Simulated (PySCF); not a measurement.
# Methyl cyclopropyl ketone (C5H8O): electronic excitations at several levels of theory

Aim: compute the electronic excitations of Methyl cyclopropyl ketone (C5H8O) (`CC(=O)C1CC1`) at several levels, and see how far they spread and what each costs.

The runs use PySCF 2.14.0, with density-fitted response routines of our own; the level of theory stands in each step. All values are computed, except where a source is named. Atoms count from 0, in the outputs and in this text.

**What was measured.**

NIST CCCBDB Release 22 (SRD 101), experimental dipoles reports, for the gas: dipole moment 2.62 D.

How close the calculation comes is told below.

## (1) Starting geometry

14 atoms, charge 0, multiplicity 1; geometry from: MMFF94s.

Bonds of the start (Å): C0–C1 1.50, C1–O2 1.23, C1–C3 1.49, C3–C4 1.51, C4–C5 1.50, C5–C3 1.51, C0–H6 1.09, C0–H7 1.09, C0–H8 1.09, C3–H9 1.09, C4–H10 1.09, C4–H11 1.08, C5–H12 1.09, C5–H13 1.08.

## (2) Optimising the geometry at PBE0-D3(BJ)/def2-SVP

Job settings and geometry (Å):

```
{"job": {"xc": "PBE0", "basis": "def2-SVP", "d3": "d3bj", "grid": 1, "kind": "geom"}, "charge": 0, "multiplicity": 1}
C      2.166808     0.045200    -0.336525
C      0.841706    -0.389035     0.220591
O      0.733473    -1.215264     1.119666
C     -0.355760     0.254334    -0.393992
C     -1.565623     0.568964     0.453187
C     -1.633615    -0.531667    -0.566516
H      2.214809    -0.193406    -1.402058
H      2.972888    -0.483238     0.180035
H      2.296012     1.119917    -0.185247
H     -0.128132     0.968756    -1.180298
H     -1.551688     0.284380     1.500294
H     -2.105762     1.486024     0.249990
H     -1.665219    -1.553449    -0.202403
H     -2.219898    -0.361518    -1.461703
```

Output:

```text
step   0  E = -270.04077181  max force = 0.019442
step   1  E = -270.04288491  max force = 0.004042
step   2  E = -270.04309529  max force = 0.001838
step   3  E = -270.04311424  max force = 0.003486
step   4  E = -270.04320019  max force = 0.000400
step   5  E = -270.04320314  max force = 0.000250
optimisation converged
```

Run time: 34 s. Hardware: 1 thread, shared host.

The steps of the relaxation:

```
step  energy from step 0 (eV)  largest force component (eV/Å)
   0                   0.0000                          0.9997
   1                  -0.0575                          0.2078
   2                  -0.0632                          0.0945
   3                  -0.0637                          0.1793
   4                  -0.0661                          0.0206
   5                  -0.0662                          0.0129
```

Distances of close pairs at the start and the end, largest changes first:

| bond | before (Å) | after (Å) | change (Å) |
| --- | --- | --- | --- |
| C4–C5 | 1.502 | 1.481 | -0.021 |
| C1–O2 | 1.226 | 1.211 | -0.015 |
| C4–H11 | 1.084 | 1.093 | +0.009 |
| C5–H13 | 1.084 | 1.093 | +0.009 |
| C0–H6 | 1.093 | 1.102 | +0.009 |
| C0–H8 | 1.093 | 1.102 | +0.009 |
| C4–H10 | 1.085 | 1.093 | +0.008 |
| C5–H12 | 1.085 | 1.093 | +0.008 |

The next job starts from the end point, and lists it.

```
                         at the end point                value
  point group (found at 0.08 Å tolerance)                   Cs
rotational constants (GHz, main isotopes)  7.245, 2.644, 2.311
                        dipole moment (D)                 2.76
```

## (3) TDDFT and polarisability: BHandHLYP/def2-SVPD

Job settings and geometry (Å):

```
{"job": {"kind": "uv", "xc": "BHandHLYP", "basis": "def2-SVPD", "ip": true}, "charge": 0, "multiplicity": 1}
C      2.161446     0.040645    -0.309047
C      0.805635    -0.374568     0.197475
O      0.670062    -1.204194     1.069425
C     -0.372786     0.290632    -0.431900
C     -1.571274     0.541533     0.456745
C     -1.635014    -0.531972    -0.561991
H      2.238914    -0.163835    -1.389123
H      2.945703    -0.503830     0.230779
H      2.299085     1.126102    -0.179192
H     -0.161825     1.022625    -1.215877
H     -1.451658     0.234937     1.499321
H     -2.130049     1.466297     0.294021
H     -1.557869    -1.562987    -0.206567
H     -2.240371    -0.381384    -1.459048
```

Level: TDDFT BHandHLYP/def2-SVPD, vertical, gas phase, core orbitals frozen in the response.

Output:

```text
coarse grid: 11480 points
cycle   1  E = -270.0336938678  dE =  9.963e-01  |g| = 7.445e-01  |ddm| = 5.226e+00
cycle   2  E = -269.8899500399  dE =  1.437e-01  |g| = 1.181e+00  |ddm| = 2.045e+00
cycle   3  E = -270.1555235128  dE = -2.656e-01  |g| = 6.734e-02  |ddm| = 1.420e+00
cycle   4  E = -270.1565106540  dE = -9.871e-04  |g| = 3.847e-02  |ddm| = 1.578e-01
cycle   5  E = -270.1568919425  dE = -3.813e-04  |g| = 5.041e-03  |ddm| = 7.190e-02
cycle   6  E = -270.1569006160  dE = -8.673e-06  |g| = 2.373e-03  |ddm| = 1.435e-02
final grid: 110224 points
cycle   7  E = -270.1952253613  dE = -1.894e-05  |g| = 3.899e-03  |ddm| = 7.768e-02
cycle   8  E = -270.1952239525  dE =  1.409e-06  |g| = 5.017e-03  |ddm| = 1.296e-02
cycle   9  E = -270.1952291906  dE = -5.238e-06  |g| = 6.025e-04  |ddm| = 6.177e-03
cycle  10  E = -270.1952292680  dE = -7.738e-08  |g| = 2.068e-04  |ddm| = 9.057e-04
cycle  11  E = -270.1952292791  dE = -1.114e-08  |g| = 3.764e-05  |ddm| = 5.001e-04
cycle  12  E = -270.1952292796  dE = -4.662e-10  |g| = 1.633e-05  |ddm| = 1.014e-04
converged SCF energy = -270.1952292796

Static polarisability (au): isotropic 59.724, principal 51.877 58.010 69.284

Singlet excitations
state   eV       nm        f      main configurations
  1   4.8150    257.5   0.00003   H->L 0.93
  2   7.6280    162.5   0.22120   H-1->L 0.85, H->L+1 0.08
  3   7.7639    159.7   0.00468   H->L+1 0.81, H-1->L 0.09
  4   8.0214    154.6   0.00800   H-2->L 0.92
  5   8.4464    146.8   0.00025   H-1->L+1 0.78, H-1->L+2 0.09
  6   8.4568    146.6   0.01594   H->L+4 0.78
  7   8.5943    144.3   0.00085   H->L+2 0.75
  8   8.6386    143.5   0.00209   H->L+3 0.93
  9   9.0536    136.9   0.00188   H-2->L+1 0.54, H-2->L+2 0.12, H-1->L+3 0.10
 10   9.1149    136.0   0.00172   H-5->L 0.73, H-7->L 0.09

Triplet excitations (Tamm-Dancoff, eV): 4.2838 5.6370 7.4983 7.5197
Vertical ionisation energy (delta-SCF) = 9.3812 eV
```

It took 75 s on 1 thread, shared host.

The orbitals next to the gap, with their largest atomic shares:

| orbital | eV | atoms |
| --- | --- | --- |
| HOMO−3 | -11.48 | O2 23 %, C5 13 %, C4 13 % |
| HOMO−2 | -10.28 | C5 31 %, C4 30 %, C3 14 % |
| HOMO−1 | -9.72 | C3 33 %, O2 17 %, C4 17 % |
| HOMO | -8.84 | O2 56 %, C1 13 %, C0 11 % |
| LUMO | 0.77 | C1 36 %, O2 28 %, C0 8 % |
| LUMO+1 | 1.15 | C0 22 %, H9 14 %, C3 11 % |
| LUMO+2 | 1.72 | C5 14 %, C4 14 %, H13 13 % |

With each of the 10 states as a Gaussian band of 0.4 eV half-width at 1/e, the curve within the window shown has maxima at 163 nm (ε 9,200) L/(mol cm). Beyond the last state computed it falls off for lack of states. The curve at chosen wavelengths:

```json
{"nm": "132", "ε (L/mol/cm)": "78"}
{"nm": "138", "ε (L/mol/cm)": "289"}
{"nm": "145", "ε (L/mol/cm)": "839"}
{"nm": "151", "ε (L/mol/cm)": "1761"}
{"nm": "158", "ε (L/mol/cm)": "6881"}
{"nm": "164", "ε (L/mol/cm)": "9046"}
{"nm": "171", "ε (L/mol/cm)": "3957"}
{"nm": "177", "ε (L/mol/cm)": "875"}
{"nm": "184", "ε (L/mol/cm)": "72"}
{"nm": "190", "ε (L/mol/cm)": "5"}
{"nm": "197", "ε (L/mol/cm)": "0"}
{"nm": "203", "ε (L/mol/cm)": "0"}
{"nm": "210", "ε (L/mol/cm)": "0"}
{"nm": "216", "ε (L/mol/cm)": "0"}
{"nm": "223", "ε (L/mol/cm)": "0"}
{"nm": "229", "ε (L/mol/cm)": "0"}
{"nm": "236", "ε (L/mol/cm)": "0"}
{"nm": "242", "ε (L/mol/cm)": "1"}
{"nm": "249", "ε (L/mol/cm)": "1"}
{"nm": "255", "ε (L/mol/cm)": "1"}
{"nm": "262", "ε (L/mol/cm)": "1"}
{"nm": "268", "ε (L/mol/cm)": "1"}
{"nm": "275", "ε (L/mol/cm)": "1"}
{"nm": "281", "ε (L/mol/cm)": "0"}
{"nm": "288", "ε (L/mol/cm)": "0"}
{"nm": "294", "ε (L/mol/cm)": "0"}
```

Ground-state properties from the same run:

```
           property  computed  measured
  dipole moment (D)      3.11      2.62
polarisability (Å³)      8.85         –
 HOMO–LUMO gap (eV)      9.61         –
      −ε(HOMO) (eV)      8.84         –
```

Measured: gas; NIST CCCBDB Release 22 (SRD 101), experimental dipoles.

## (4) TDDFT and polarisability: CAM-B3LYP/def2-SVPD

Settings changed since step 3:

```diff
@@ -1,2 +1,2 @@
-{"job": {"kind": "uv", "xc": "BHandHLYP", "basis": "def2-SVPD", "ip": true}, "charge": 0, "multiplicity": 1}
+{"job": {"kind": "uv", "xc": "CAM-B3LYP", "basis": "def2-SVPD", "ip": true}, "charge": 0, "multiplicity": 1}
 C      2.161446     0.040645    -0.309047
```

Level: TDDFT CAM-B3LYP/def2-SVPD, vertical, gas phase, core orbitals frozen in the response.

Output:

```text
coarse grid: 11480 points
cycle   1  E = -270.0277034714  dE =  9.808e-01  |g| = 7.940e-01  |ddm| = 5.511e+00
cycle   2  E = -269.7928881897  dE =  2.348e-01  |g| = 1.402e+00  |ddm| = 2.206e+00
cycle   3  E = -270.1613811331  dE = -3.685e-01  |g| = 7.518e-02  |ddm| = 1.542e+00
cycle   4  E = -270.1625467670  dE = -1.166e-03  |g| = 4.165e-02  |ddm| = 1.772e-01
cycle   5  E = -270.1629744136  dE = -4.276e-04  |g| = 6.034e-03  |ddm| = 7.399e-02
cycle   6  E = -270.1629852274  dE = -1.081e-05  |g| = 2.550e-03  |ddm| = 1.752e-02
cycle   7  E = -270.1629870802  dE = -1.853e-06  |g| = 8.707e-04  |ddm| = 7.134e-03
final grid: 110224 points
cycle   8  E = -270.2224664735  dE = -3.185e-05  |g| = 3.574e-03  |ddm| = 8.073e-02
cycle   9  E = -270.2224651436  dE =  1.330e-06  |g| = 4.688e-03  |ddm| = 1.278e-02
cycle  10  E = -270.2224695196  dE = -4.376e-06  |g| = 7.787e-04  |ddm| = 5.188e-03
cycle  11  E = -270.2224696351  dE = -1.155e-07  |g| = 1.516e-04  |ddm| = 1.098e-03
cycle  12  E = -270.2224696412  dE = -6.040e-09  |g| = 3.522e-05  |ddm| = 4.154e-04
cycle  13  E = -270.2224696415  dE = -3.337e-10  |g| = 8.254e-06  |ddm| = 8.371e-05
converged SCF energy = -270.2224696415

Static polarisability (au): isotropic 61.072, principal 52.797 59.270 71.149

Singlet excitations
state   eV       nm        f      main configurations
  1   4.6049    269.2   0.00003   H->L 0.96
  2   7.2537    170.9   0.10409   H->L+1 0.70, H-1->L 0.16
  3   7.3254    169.3   0.10908   H-1->L 0.77, H->L+1 0.14
  4   7.6075    163.0   0.00732   H-2->L 0.96
  5   7.9846    155.3   0.02382   H->L+4 0.83, H->L+1 0.09
  6   8.1670    151.8   0.00091   H->L+3 0.92
  7   8.2108    151.0   0.00053   H->L+2 0.82
  8   8.2539    150.2   0.00027   H-1->L+1 0.79, H-1->L+2 0.09
  9   8.7491    141.7   0.00127   H-2->L+1 0.60, H-2->L+2 0.16
 10   8.7595    141.5   0.00019   H-5->L 0.89

Triplet excitations (Tamm-Dancoff, eV): 4.0786 5.6581 7.1496 7.1556
Vertical ionisation energy (delta-SCF) = 9.5741 eV
```

It took 95 s on 1 thread, shared host.

This run: HOMO -8.77 eV, LUMO 0.73 eV; lowest singlet 4.60 eV.

## (5) TDDFT and polarisability: wB97X-D/def2-SVPD

Settings changed since step 4:

```diff
@@ -1,2 +1,2 @@
-{"job": {"kind": "uv", "xc": "CAM-B3LYP", "basis": "def2-SVPD", "ip": true}, "charge": 0, "multiplicity": 1}
+{"job": {"kind": "uv", "xc": "wB97X-D", "basis": "def2-SVPD", "ip": true}, "charge": 0, "multiplicity": 1}
 C      2.161446     0.040645    -0.309047
```

With the program's defaults for keys left out, this is: TDDFT wB97X-D/def2-SVPD, vertical, gas phase, core orbitals frozen in the response.

Output:

```text
coarse grid: 11480 points
cycle   1  E = -270.0895771135  dE =  1.030e+00  |g| = 8.000e-01  |ddm| = 5.192e+00
cycle   2  E = -269.9175469409  dE =  1.720e-01  |g| = 1.292e+00  |ddm| = 2.204e+00
cycle   3  E = -270.2264267140  dE = -3.089e-01  |g| = 5.517e-02  |ddm| = 1.450e+00
cycle   4  E = -270.2271610467  dE = -7.343e-04  |g| = 3.110e-02  |ddm| = 1.597e-01
cycle   5  E = -270.2274086728  dE = -2.476e-04  |g| = 5.980e-03  |ddm| = 6.988e-02
cycle   6  E = -270.2274220304  dE = -1.336e-05  |g| = 2.090e-03  |ddm| = 1.997e-02
cycle   7  E = -270.2274237253  dE = -1.695e-06  |g| = 7.797e-04  |ddm| = 7.979e-03
final grid: 110224 points
cycle   8  E = -270.2742828485  dE = -1.170e-04  |g| = 3.575e-03  |ddm| = 1.901e-01
cycle   9  E = -270.2742859021  dE = -3.054e-06  |g| = 2.263e-03  |ddm| = 2.381e-02
cycle  10  E = -270.2742869240  dE = -1.022e-06  |g| = 8.948e-04  |ddm| = 4.948e-03
cycle  11  E = -270.2742870590  dE = -1.350e-07  |g| = 4.638e-04  |ddm| = 2.312e-03
cycle  12  E = -270.2742871060  dE = -4.702e-08  |g| = 6.755e-05  |ddm| = 6.553e-04
cycle  13  E = -270.2742871077  dE = -1.717e-09  |g| = 2.455e-05  |ddm| = 2.392e-04
cycle  14  E = -270.2742871080  dE = -2.565e-10  |g| = 5.701e-06  |ddm| = 9.135e-05
converged SCF energy = -270.2742871080

Static polarisability (au): isotropic 61.141, principal 52.879 59.204 71.341

Singlet excitations
state   eV       nm        f      main configurations
  1   4.6117    268.8   0.00002   H->L 0.97
  2   7.2982    169.9   0.20135   H-1->L 0.94
  3   7.5475    164.3   0.02064   H->L+1 0.79, H->L+4 0.11
  4   7.5529    164.2   0.00710   H-2->L 0.96
  5   8.2359    150.5   0.02364   H->L+4 0.78, H->L+1 0.11
  6   8.4600    146.6   0.00113   H->L+3 0.90
  7   8.5231    145.5   0.00063   H->L+2 0.72
  8   8.5588    144.9   0.00014   H-1->L+1 0.77, H-1->L+4 0.09
  9   8.7319    142.0   0.00011   H-5->L 0.92
 10   8.9681    138.3   0.07801   H-3->L 0.74, H-2->L+1 0.13

Triplet excitations (Tamm-Dancoff, eV): 4.1170 5.7153 7.1282 7.2889
Vertical ionisation energy (delta-SCF) = 9.4983 eV
```

Wall time 62 s (1 thread, shared host).

In short: HOMO -9.22 eV, LUMO 1.40 eV; lowest singlet 4.61 eV.

[end of part 1 of 2]
